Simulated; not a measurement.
# PH− (quartet): wave-function methods side by side at distance P1–H2 = 1.945 Å, 6-31++G**

Aim: climb from Hartree-Fock through coupled cluster and multireference methods for PH− (quartet) at one geometry and basis, and see what each rung misses.

Method: 6-31++G**, core rule «outside noble gas», up to 5 orbitals frozen; program: unnamed code, Gaussian basis.

To be run: UHF; CCSD(T) on ROHF; CCSD(T) on UHF; BCCD(T) on ROHF; CISD; CCSDT(Q) on ROHF; CCSDT(Q) on UHF; CASSCF and MRCISD+Q, 7 electrons in 5 orbitals; CASSCF and NEVPT2, 7 electrons in 5 orbitals; Full CI.

15 further runs of the same task are left out: 14 that didn't finish, 1 set aside as unsound or not needed.

### Step 1. The system

The geometry derives from a PBE0/def2-TZVPD stationary point (not a proven minimum). One bond is set to the value named and the two fragments are kept rigid.

2 atoms, charge -1, spin multiplicity 4.

Atoms are counted from 1 here; the program's logs count them from 0.

No contacts short enough for the rule that draws bonds.

In the tables R marks a restricted open-shell determinant and U an unrestricted one; 'valence' is the active space of 7 electrons in 5 orbitals; energies count from the table's Hartree-Fock row.

### Step 2. UHF

in.yaml

```yaml
crystal:
  periodic: [false, false, false]
  atoms:
    - {symbol: P, position_ang: [0.000000, 0.000000, 0.000000]}
    - {symbol: H, position_ang: [0.000000, 0.000000, 1.945000]}
basis:
  gaussian: {orbitals: "6-31++G**"}
total_charge: -1
magnetization: {spin_polarized: true, initial_magnetization: 3}
hamiltonian: {xc: hf}
output: {orbitals: {seedname: orbitals}}
```

Started as:

```bash
$ dft run in.yaml --threads 1 --pin off --events-out ev --progress --plain --max-ram 2393MiB
```

Standard output:

```text
Functional definition: HF
  name "HF"
  cite "Fock, Z. Phys. 61, 126 (1930) doi:10.1007/BF01340294"
  parent pbe
  exchange = exact_x
  correlation = 0
249 factors; integrals over basis functions are off by at most 1.7e-3 eV
mean field evaluation 1: about -9283.0506 eV, gradient 9.1e0 eV
mean field evaluation 2: about -9283.0964 eV, gradient 9.1e0 eV
mean field evaluation 4: about -9284.2054 eV, gradient 1.4e0 eV
mean field evaluation 8: about -9284.2825 eV, gradient 2.0e-1 eV
mean field evaluation 16: about -9284.2852 eV, gradient 4.1e-5 eV
mean field evaluation 32: about -9273.7256 eV, gradient 9.7e0 eV
mean field -9284.28520958 eV, -341.1911883377 hartree, gradient 4.1e-5 eV, S^2 3.761007; 0 other end points of the search recorded, 0 dependent functions left out
reference -9284.28520958 eV, -341.1911883377 hartree; 10, 7 occupied and 19, 22 virtual orbitals, 249 factors
Total energy: -9284.28520958 eV, -341.1911883377 hartree
```

Wall time 0.15 s (1 thread of Arm Neoverse V2, shared host).

From the report: ⟨S²⟩ of the determinant 3.761 (pure quartet: 3.75).

### Step 3. CCSD(T) on ROHF

Edit in.yaml of step 2 so:

```diff
@@ -8,4 +8,3 @@
 total_charge: -1
-magnetization: {spin_polarized: true, initial_magnetization: 3}
-hamiltonian: {xc: hf}
-output: {orbitals: {seedname: orbitals}}
+magnetization: {spin_polarized: false, initial_magnetization: 3}
+correlation: {method: ccsd_t, electrons: outside_noble_gas}
```

The command is unchanged.

Standard output:

```text
Functional definition: HF
  name "HF"
  cite "Fock, Z. Phys. 61, 126 (1930) doi:10.1007/BF01340294"
  parent pbe
  exchange = exact_x
  correlation = 0
249 factors; integrals over basis functions are off by at most 1.7e-3 eV
mean field evaluation 1: about -9280.9834 eV, gradient 1.7e1 eV
mean field evaluation 2: about -9281.1626 eV, gradient 1.7e1 eV
mean field evaluation 4: about -9284.0997 eV, gradient 1.8e0 eV
mean field evaluation 8: about -9284.1913 eV, gradient 2.8e-1 eV
mean field evaluation 16: about -9284.1939 eV, gradient 1.8e-6 eV
mean field evaluation 32: about -9284.1939 eV, gradient 2.4e-6 eV
mean field evaluation 64: about -9282.3097 eV, gradient 4.6e-2 eV
mean field evaluation 96: about -9280.7653 eV, gradient 1.4e0 eV
mean field evaluation 128: about -9272.3814 eV, gradient 2.1e1 eV
mean field -9284.19392104 eV, -341.1878335456 hartree, gradient 2.4e-6 eV, S^2 3.750000; 4 other end points of the search recorded, 0 dependent functions left out
determinant -9284.19392104 eV, -341.1878335456 hartree, with singles and doubles -9287.17382940 eV, -341.2973431580 hartree
determinant -9282.30981079 eV, -341.1185937710 hartree, with singles and doubles -9284.97727241 eV, -341.2166211774 hartree
determinant -9282.28014850 eV, -341.1175037019 hartree, with singles and doubles -9285.51318314 eV, -341.2363155335 hartree
determinant -9282.06000355 eV, -341.1094135242 hartree, with singles and doubles -9285.18486314 eV, -341.2242499961 hartree
5 core orbitals not correlated: weight in the atoms' cores, before any rotation towards them, 1.000 or more for the frozen orbitals, at most 0.000 for the correlated occupied ones
reference -9284.19392104 eV, -341.1878335456 hartree; 5, 2 occupied and 19, 22 virtual orbitals, 249 factors
second order -2.32314983 eV of doubles, -0.05868051 eV of singles
cycle   1  -2.98023159 eV  change   -3.2e-4 eV  update   1.4e-3
cycle   2  -2.98063054 eV  change   -4.0e-4 eV  update   9.5e-4
cycle   3  -2.98064625 eV  change   -1.6e-5 eV  update   4.2e-4
cycle   4  -2.98055473 eV  change    9.2e-5 eV  update   2.2e-4
cycle   5  -2.98069941 eV  change   -1.4e-4 eV  update   7.7e-5
cycle   6  -2.98079659 eV  change   -9.7e-5 eV  update   2.6e-5
cycle   7  -2.98081060 eV  change   -1.4e-5 eV  update   9.9e-6
cycle   8  -2.98080261 eV  change    8.0e-6 eV  update   4.2e-6
perturbative correction -0.08304585 eV, -0.0030518787 hartree
Total energy: -9287.25776949 eV, -341.3004278995 hartree
```

Run time: 0.54 s. Hardware: 1 thread of Arm Neoverse V2, shared host.

From the report: correlation -3.0638 eV; T1 0.038; largest double amplitude 0.10.

### Step 4. CCSD(T) on UHF

Edit in.yaml of step 3 so:

```diff
@@ -8,3 +8,3 @@
 total_charge: -1
-magnetization: {spin_polarized: false, initial_magnetization: 3}
+magnetization: {spin_polarized: true, initial_magnetization: 3}
 correlation: {method: ccsd_t, electrons: outside_noble_gas}
```

The command is unchanged.

Standard output:

```text
Functional definition: HF
  name "HF"
  cite "Fock, Z. Phys. 61, 126 (1930) doi:10.1007/BF01340294"
  parent pbe
  exchange = exact_x
  correlation = 0
249 factors; integrals over basis functions are off by at most 1.7e-3 eV
mean field evaluation 1: about -9283.0506 eV, gradient 9.1e0 eV
mean field evaluation 2: about -9283.0964 eV, gradient 9.1e0 eV
mean field evaluation 4: about -9284.2054 eV, gradient 1.4e0 eV
mean field evaluation 8: about -9284.2825 eV, gradient 2.0e-1 eV
mean field evaluation 16: about -9284.2852 eV, gradient 3.7e-5 eV
mean field evaluation 32: about -9284.2544 eV, gradient 9.4e-1 eV
mean field evaluation 64: about -9282.5212 eV, gradient 1.7e-3 eV
mean field evaluation 96: about -9282.3351 eV, gradient 3.6e-1 eV
mean field evaluation 128: about -9281.8721 eV, gradient 1.8e-4 eV
mean field evaluation 160: about -9280.8484 eV, gradient 6.6e-1 eV
mean field -9284.28520958 eV, -341.1911883377 hartree, gradient 6.1e-6 eV, S^2 3.761007; 6 other end points of the search recorded, 0 dependent functions left out
determinant -9284.28520958 eV, -341.1911883377 hartree, with singles and doubles -9287.17517111 eV, -341.2973924649 hartree
determinant -9282.52119079 eV, -341.1263618425 hartree, with singles and doubles -9285.48282662 eV, -341.2351999518 hartree
determinant -9282.41261603 eV, -341.1223717940 hartree, with singles and doubles -9284.98033685 eV, -341.2167337935 hartree
determinant -9282.34318311 eV, -341.1198201811 hartree, with singles and doubles -9285.18613333 eV, -341.2242966745 hartree
determinant -9281.87211762 eV, -341.1025088438 hartree, with singles and doubles -9284.84036102 eV, -341.2115897767 hartree
5 core orbitals not correlated: weight in the atoms' cores, before any rotation towards them, 1.000 or more for the frozen orbitals, at most 0.000 for the correlated occupied ones
reference -9284.28520958 eV, -341.1911883377 hartree; 5, 2 occupied and 19, 22 virtual orbitals, 249 factors
second order -2.27202460 eV of doubles, -0.00000000 eV of singles
cycle   1  -2.89018421 eV  change   -2.2e-4 eV  update   1.4e-3
cycle   2  -2.89041122 eV  change   -2.3e-4 eV  update   9.7e-4
cycle   3  -2.89037196 eV  change    3.9e-5 eV  update   4.3e-4
cycle   4  -2.89026541 eV  change    1.1e-4 eV  update   2.3e-4
cycle   5  -2.89044305 eV  change   -1.8e-4 eV  update   7.8e-5
cycle   6  -2.89053849 eV  change   -9.5e-5 eV  update   2.2e-5
cycle   7  -2.89054901 eV  change   -1.1e-5 eV  update   8.6e-6
cycle   8  -2.89054253 eV  change    6.5e-6 eV  update   3.7e-6
perturbative correction -0.08207748 eV, -0.0030162917 hartree
Total energy: -9287.25782959 eV, -341.3004301081 hartree
```

Wall time 0.6 s (1 thread of Arm Neoverse V2, shared host).

From the report: ⟨S²⟩ of the determinant 3.761 (pure quartet: 3.75); correlation -2.9726 eV; T1 0.031; largest double amplitude 0.10.

### Step 5. BCCD(T) on ROHF

Edit in.yaml of step 4 so:

```diff
@@ -8,3 +8,3 @@
 total_charge: -1
-magnetization: {spin_polarized: true, initial_magnetization: 3}
-correlation: {method: ccsd_t, electrons: outside_noble_gas}
+magnetization: {spin_polarized: false, initial_magnetization: 3}
+correlation: {method: bccd_t, electrons: outside_noble_gas}
```

The command is unchanged.

Standard output:

```text
Functional definition: HF
  name "HF"
  cite "Fock, Z. Phys. 61, 126 (1930) doi:10.1007/BF01340294"
  parent pbe
  exchange = exact_x
  correlation = 0
249 factors; integrals over basis functions are off by at most 1.7e-3 eV
mean field evaluation 1: about -9280.9834 eV, gradient 1.7e1 eV
mean field evaluation 2: about -9281.1626 eV, gradient 1.7e1 eV
mean field evaluation 4: about -9284.0997 eV, gradient 1.8e0 eV
mean field evaluation 8: about -9284.1913 eV, gradient 2.8e-1 eV
mean field evaluation 16: about -9284.1939 eV, gradient 1.8e-6 eV
mean field evaluation 32: about -9284.1939 eV, gradient 2.4e-6 eV
mean field evaluation 64: about -9282.3097 eV, gradient 4.6e-2 eV
mean field evaluation 96: about -9280.7653 eV, gradient 1.4e0 eV
mean field evaluation 128: about -9272.3814 eV, gradient 2.1e1 eV
mean field -9284.19392104 eV, -341.1878335456 hartree, gradient 2.4e-6 eV, S^2 3.750000; 4 other end points of the search recorded, 0 dependent functions left out
determinant -9284.19392104 eV, -341.1878335456 hartree, with singles and doubles -9287.17382940 eV, -341.2973431580 hartree
determinant -9282.30981079 eV, -341.1185937710 hartree, with singles and doubles -9284.97727241 eV, -341.2166211774 hartree
determinant -9282.28014850 eV, -341.1175037019 hartree, with singles and doubles -9285.51318314 eV, -341.2363155335 hartree
determinant -9282.06000355 eV, -341.1094135242 hartree, with singles and doubles -9285.18486314 eV, -341.2242499961 hartree
5 core orbitals not correlated: weight in the atoms' cores, before any rotation towards them, 1.000 or more for the frozen orbitals, at most 0.000 for the correlated occupied ones
reference -9284.19392104 eV, -341.1878335456 hartree; 5, 2 occupied and 19, 22 virtual orbitals, 249 factors
second order -2.32314983 eV of doubles, -0.05868051 eV of singles
cycle   1  -2.97963077 eV  change    2.8e-4 eV  update   8.6e-3
cycle   2  -2.97920594 eV  change    4.2e-4 eV  update   3.1e-3
cycle   3  -2.97783535 eV  change    1.4e-3 eV  update   2.0e-3
cycle   4  -2.97758831 eV  change    2.5e-4 eV  update   1.1e-3
cycle   5  -2.97778817 eV  change   -2.0e-4 eV  update   5.4e-4
cycle   6  -2.97789323 eV  change   -1.1e-4 eV  update   2.2e-4
cycle   7  -2.97798626 eV  change   -9.3e-5 eV  update   8.4e-5
cycle   8  -2.97799760 eV  change   -1.1e-5 eV  update   3.9e-5
cycle   9  -2.97798720 eV  change    1.0e-5 eV  update   1.6e-5
cycle  10  -2.97798266 eV  change    4.5e-6 eV  update   6.4e-6
perturbative correction -0.08602229 eV, -0.0031612610 hartree
Total energy: -9287.25792600 eV, -341.3004336509 hartree
```

It took 0.63 s on 1 thread of Arm Neoverse V2, shared host.

From the report: correlation -3.0640 eV; largest double amplitude 0.10.

### Step 6. CISD

Edit in.yaml of step 5 so:

```diff
@@ -9,2 +9,2 @@
 magnetization: {spin_polarized: false, initial_magnetization: 3}
-correlation: {method: bccd_t, electrons: outside_noble_gas}
+correlation: {active_space: {ras: {orbitals: [2, 3, 19], electrons: 7, max_holes: 2, max_particles: 2}, fixed_orbitals: true}}
```

Same command.

Standard output:

```text
Functional definition: HF
  name "HF"
  cite "Fock, Z. Phys. 61, 126 (1930) doi:10.1007/BF01340294"
  parent pbe
  exchange = exact_x
  correlation = 0
249 factors; integrals over basis functions are off by at most 1.7e-3 eV
mean field evaluation 1: about -9280.9834 eV, gradient 1.7e1 eV
mean field evaluation 2: about -9281.1626 eV, gradient 1.7e1 eV
mean field evaluation 4: about -9284.0997 eV, gradient 1.8e0 eV
mean field evaluation 8: about -9284.1913 eV, gradient 2.8e-1 eV
mean field evaluation 16: about -9284.1939 eV, gradient 1.8e-6 eV
mean field -9284.19392104 eV, -341.1878335456 hartree, gradient 2.4e-6 eV, S^2 3.750000; 1 other end points of the search recorded, 0 dependent functions left out
reference -9284.19392104 eV, -341.1878335456 hartree; 10, 7 occupied and 19, 22 virtual orbitals, 249 factors
state -9287.08585757 eV, -341.2941102530 hartree
Total energy: -9287.08585757 eV, -341.2941102530 hartree
```

Run time: 0.81 s. Hardware: 1 thread of Arm Neoverse V2, shared host.

From the report: 5,540 determinants.

### Step 7. CCSDT(Q) on ROHF

Edit in.yaml of step 6 so:

```diff
@@ -9,2 +9,2 @@
 magnetization: {spin_polarized: false, initial_magnetization: 3}
-correlation: {active_space: {ras: {orbitals: [2, 3, 19], electrons: 7, max_holes: 2, max_particles: 2}, fixed_orbitals: true}}
+correlation: {method: ccsdt_q, electrons: outside_noble_gas}
```

Launched as before.

Standard output:

```text
Functional definition: HF
  name "HF"
  cite "Fock, Z. Phys. 61, 126 (1930) doi:10.1007/BF01340294"
  parent pbe
  exchange = exact_x
  correlation = 0
428 factors; integrals over basis functions are off by at most 2.0e-7 eV
mean field evaluation 1: about -9280.9832 eV, gradient 1.7e1 eV
mean field evaluation 2: about -9281.1628 eV, gradient 1.7e1 eV
mean field evaluation 4: about -9284.0995 eV, gradient 1.8e0 eV
mean field evaluation 8: about -9284.1913 eV, gradient 2.8e-1 eV
mean field evaluation 16: about -9284.1940 eV, gradient 1.8e-6 eV
mean field evaluation 32: about -9284.1940 eV, gradient 2.5e-6 eV
mean field evaluation 64: about -9282.3100 eV, gradient 1.3e-3 eV
mean field evaluation 96: about -9278.7303 eV, gradient 1.7e1 eV
mean field evaluation 128: about -9282.0597 eV, gradient 2.4e-1 eV
a density is far from that of the atoms, so the factors are made again for it
436 factors; integrals over basis functions are off by at most 2.1e-7 eV
mean field evaluation 160: about -9284.1940 eV, gradient 1.6e-2 eV
mean field evaluation 192: about -9282.3524 eV, gradient 2.2e0 eV
mean field evaluation 224: about -9282.0600 eV, gradient 8.0e-4 eV
mean field evaluation 256: about -9281.4264 eV, gradient 3.3e0 eV
mean field evaluation 288: about -9282.2756 eV, gradient 1.2e0 eV
mean field -9284.19401845 eV, -341.1878371251 hartree, gradient 2.5e-6 eV, S^2 3.750000; 5 other end points of the search recorded, 0 dependent functions left out
mean field evaluation 320: about -9284.2568 eV, gradient 7.9e-1 eV
determinant -9284.19401845 eV, -341.1878371251 hartree, with singles and doubles -9287.17391908 eV, -341.2973464535 hartree
determinant -9282.30996502 eV, -341.1185994388 hartree, with singles and doubles -9284.97741763 eV, -341.2166265143 hartree
determinant -9282.28021761 eV, -341.1175062416 hartree, with singles and doubles -9285.51328768 eV, -341.2363193751 hartree
determinant -9282.06004507 eV, -341.1094150499 hartree, with singles and doubles -9285.18491488 eV, -341.2242518973 hartree
5 core orbitals not correlated: weight in the atoms' cores, before any rotation towards them, 1.000 or more for the frozen orbitals, at most 0.000 for the correlated occupied ones
reference -9284.19401845 eV, -341.1878371251 hartree; 5, 2 occupied and 19, 22 virtual orbitals, 436 factors
second order -2.32315983 eV of doubles, -0.05867846 eV of singles
cycle   1  -2.78061913 eV  change   -4.0e-1 eV  update   6.4e-2
cycle   2  -3.02776939 eV  change   -2.5e-1 eV  update   3.5e-2
cycle   3  -3.06861731 eV  change   -4.1e-2 eV  update   2.0e-2
cycle   4  -3.08252776 eV  change   -1.4e-2 eV  update   1.2e-2
cycle   5  -3.08320249 eV  change   -6.7e-4 eV  update   6.0e-3
cycle   6  -3.08395076 eV  change   -7.5e-4 eV  update   2.8e-3
cycle   7  -3.08607106 eV  change   -2.1e-3 eV  update   1.1e-3
cycle   8  -3.08604303 eV  change    2.8e-5 eV  update   4.7e-4
cycle   9  -3.08556222 eV  change    4.8e-4 eV  update   2.2e-4
cycle  10  -3.08563339 eV  change   -7.1e-5 eV  update   8.4e-5
cycle  11  -3.08569494 eV  change   -6.2e-5 eV  update   3.9e-5
cycle  12  -3.08569726 eV  change   -2.3e-6 eV  update   1.8e-5
cycle  13  -3.08568955 eV  change    7.7e-6 eV  update   8.7e-6
cycle  14  -3.08568689 eV  change    2.7e-6 eV  update   4.2e-6
cycle  15  -3.08568779 eV  change   -9.0e-7 eV  update   2.6e-6
cycle  16  -3.08568727 eV  change    5.1e-7 eV  update   9.3e-7
cycle  17  -3.08568725 eV  change    1.9e-8 eV  update   5.4e-7
perturbative correction -0.00326653 eV, -0.0001200427 hartree
Total energy: -9287.28297223 eV, -341.3013540830 hartree
```

Run time: 2.9 s. Hardware: 1 thread of Arm Neoverse V2, shared host.

From the report: correlation -3.0890 eV; T1 0.041; largest double amplitude 0.11.

### Step 8. CCSDT(Q) on UHF

Edit in.yaml of step 7 so:

```diff
@@ -8,3 +8,3 @@
 total_charge: -1
-magnetization: {spin_polarized: false, initial_magnetization: 3}
+magnetization: {spin_polarized: true, initial_magnetization: 3}
 correlation: {method: ccsdt_q, electrons: outside_noble_gas}
```

Same command.

Standard output:

```text
Functional definition: HF
  name "HF"
  cite "Fock, Z. Phys. 61, 126 (1930) doi:10.1007/BF01340294"
  parent pbe
  exchange = exact_x
  correlation = 0
428 factors; integrals over basis functions are off by at most 2.0e-7 eV
mean field evaluation 1: about -9283.0498 eV, gradient 9.1e0 eV
mean field evaluation 2: about -9283.0965 eV, gradient 9.1e0 eV
mean field evaluation 4: about -9284.2055 eV, gradient 1.4e0 eV
mean field evaluation 8: about -9284.2826 eV, gradient 2.0e-1 eV
mean field evaluation 16: about -9284.2853 eV, gradient 3.8e-5 eV
mean field evaluation 32: about -9284.2553 eV, gradient 7.9e-1 eV
mean field evaluation 64: about -9282.5212 eV, gradient 2.5e-3 eV
mean field evaluation 96: about -9282.3432 eV, gradient 6.2e-3 eV
mean field evaluation 128: about -9279.0840 eV, gradient 1.7e0 eV
mean field evaluation 160: about -9280.8589 eV, gradient 1.2e-2 eV
a density is far from that of the atoms, so the factors are made again for it
436 factors; integrals over basis functions are off by at most 2.0e-7 eV
mean field evaluation 192: about -9284.2634 eV, gradient 6.1e-1 eV
mean field evaluation 224: about -9281.7244 eV, gradient 5.0e0 eV
mean field evaluation 256: about -9282.1594 eV, gradient 2.2e0 eV
mean field evaluation 288: about -9281.8120 eV, gradient 1.4e0 eV
mean field evaluation 320: about -9279.0613 eV, gradient 5.5e-2 eV
mean field evaluation 352: about -9280.8589 eV, gradient 2.5e-3 eV
mean field -9284.28530168 eV, -341.1911917220 hartree, gradient 6.6e-6 eV, S^2 3.761005; 7 other end points of the search recorded, 0 dependent functions left out
determinant -9284.28530168 eV, -341.1911917220 hartree, with singles and doubles -9287.17525951 eV, -341.2973957135 hartree
determinant -9282.52121606 eV, -341.1263627712 hartree, with singles and doubles -9285.48290079 eV, -341.2352026775 hartree
determinant -9282.41276529 eV, -341.1223772792 hartree, with singles and doubles -9284.98048159 eV, -341.2167391126 hartree
determinant -9282.34319780 eV, -341.1198207209 hartree, with singles and doubles -9285.18617491 eV, -341.2242982029 hartree
determinant -9281.84557974 eV, -341.1015335944 hartree, with singles and doubles -9284.90256607 eV, -341.2138757701 hartree
5 core orbitals not correlated: weight in the atoms' cores, before any rotation towards them, 1.000 or more for the frozen orbitals, at most 0.000 for the correlated occupied ones
reference -9284.28530168 eV, -341.1911917220 hartree; 5, 2 occupied and 19, 22 virtual orbitals, 436 factors
second order -2.27203743 eV of doubles, -0.00000000 eV of singles
cycle   1  -2.67973888 eV  change   -4.1e-1 eV  update   6.5e-2
cycle   2  -2.94366813 eV  change   -2.6e-1 eV  update   3.5e-2
cycle   3  -2.98083898 eV  change   -3.7e-2 eV  update   1.8e-2
cycle   4  -2.99018051 eV  change   -9.3e-3 eV  update   1.1e-2
cycle   5  -2.99228535 eV  change   -2.1e-3 eV  update   5.8e-3
cycle   6  -2.99340192 eV  change   -1.1e-3 eV  update   2.8e-3
cycle   7  -2.99503746 eV  change   -1.6e-3 eV  update   1.1e-3
cycle   8  -2.99505163 eV  change   -1.4e-5 eV  update   4.4e-4
cycle   9  -2.99459725 eV  change    4.5e-4 eV  update   2.0e-4
cycle  10  -2.99465932 eV  change   -6.2e-5 eV  update   8.5e-5
cycle  11  -2.99474014 eV  change   -8.1e-5 eV  update   4.1e-5
cycle  12  -2.99473684 eV  change    3.3e-6 eV  update   1.8e-5
cycle  13  -2.99472714 eV  change    9.7e-6 eV  update   9.9e-6
cycle  14  -2.99471974 eV  change    7.4e-6 eV  update   4.7e-6
cycle  15  -2.99472238 eV  change   -2.6e-6 eV  update   2.6e-6
cycle  16  -2.99472331 eV  change   -9.3e-7 eV  update   1.1e-6
cycle  17  -2.99472365 eV  change   -3.4e-7 eV  update   5.8e-7
perturbative correction -0.00335177 eV, -0.0001231753 hartree
Total energy: -9287.28337710 eV, -341.3013689615 hartree
```

Wall time 2.9 s (1 thread of Arm Neoverse V2, shared host).

From the report: ⟨S²⟩ of the determinant 3.761 (pure quartet: 3.75); correlation -2.9981 eV; T1 0.034; largest double amplitude 0.11.

[end of part 1 of 2]
